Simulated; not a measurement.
# Data sheet: Sc (DFT)

Sc:
```
Sc
1.0
    3.27714     0.00000     0.00000
   -1.63857     2.83808     0.00000
    0.00000     0.00000     5.08187
Sc
2
Cartesian
  0.00000   1.89206   3.81140
  1.63857   0.94603   1.27047
```

Space group P6_3/mmc (No. 194), hcp (Mg type); conventional cell a = b = 3.277 Å, c = 5.082 Å, α = β = 90.00°, γ = 120.00°.

Method: DFT-PBEsol with PAW potentials. Geometry: relaxed at this level of theory. Other levels are named where they apply.

**Cell and energy**

```
Property             Result
---------------  ----------
Volume per atom    23.63 Å³
Density          3.16 g/cm³
```

**Electronic structure**

```
Item                                                                        Value
------------------------------------  -------------------------------------------
Electronic character                                            metallic (no gap)
Density of states at the Fermi level  2.0 states/eV per atom (mean over ±0.08 eV)
```

**Mechanics**

```
Property                                                                                        Result
--------------------------------------------  --------------------------------------------------------
Bulk modulus (Birch–Murnaghan fit)                                                            57.1 GPa
Pressure derivative B′                                                                             3.3
Elastic constants (relaxed ions, GPa)         C11 = 105, C12 = 39.4, C13 = 30.6, C33 = 105, C44 = 32.7
Mechanical stability                                            stable (all eigenvalues of C positive)
Hill bulk and shear moduli                                                           57.3 and 33.8 GPa
Young's modulus                                                                               84.8 GPa
Poisson's ratio                                                                                   0.25
Debye temperature from the elastic constants                                                     377 K
```

Measured values beside these (the calculation is for a static lattice, so differences also hold thermal and zero-point effects unless the basis says static lattice):

| quantity | measured | PBEsol | basis and source |
|---|---|---|---|
| V (Å³/atom) | 24.77 | 23.63 | static lattice; 0 K; as given in K. Lejaeghere, V. Van Speybroeck, G. Van Oost et al., Critical reviews in solid state and materials sciences (2013), arXiv:1204.2733 |
| B₀ (GPa) | 55.6 | 57.1 | static lattice; 0 K; zero-point energy and finite temperature contributions removed; sources disagree; as given in Vázquez-Parga, Fernández-Martínez, Viñes, J. Chem. Theory Comput. (2023), doi:10.1021/acs.jctc.3c00612 |
| C11 (GPa) | 99.0 | 105 | temperature not stated; as given in Michael J. Mehl, Dimitrios A. Papaconstantopoulos, Physical review. B, Condensed matter (1996), arXiv:mtrl-th/9602003 |
| C13 (GPa) | 29.0 | 30.6 | temperature not stated; as given in Michael J. Mehl, Dimitrios A. Papaconstantopoulos, Physical review. B, Condensed matter (1996), arXiv:mtrl-th/9602003 |
| C33 (GPa) | 107 | 105 | temperature not stated; as given in Michael J. Mehl, Dimitrios A. Papaconstantopoulos, Physical review. B, Condensed matter (1996), arXiv:mtrl-th/9602003 |
| C44 (GPa) | 28.0 | 32.7 | temperature not stated; as given in Michael J. Mehl, Dimitrios A. Papaconstantopoulos, Physical review. B, Condensed matter (1996), arXiv:mtrl-th/9602003 |

The cell was relaxed with PBEsol under the symmetry of its start. No spin polarisation was allowed. As this level gives no gap, shear constants depend on the k-mesh and smearing (Fermi–Dirac, 0.1 eV here). Axis ratios of metals converge slowly with the k-mesh, so a and c are less sure than the volume. On the denser mesh and wider smearing of the elastic run this cell carries a stress of 0.4 GPa.

Potentials: the later of the program's two PAW sets.
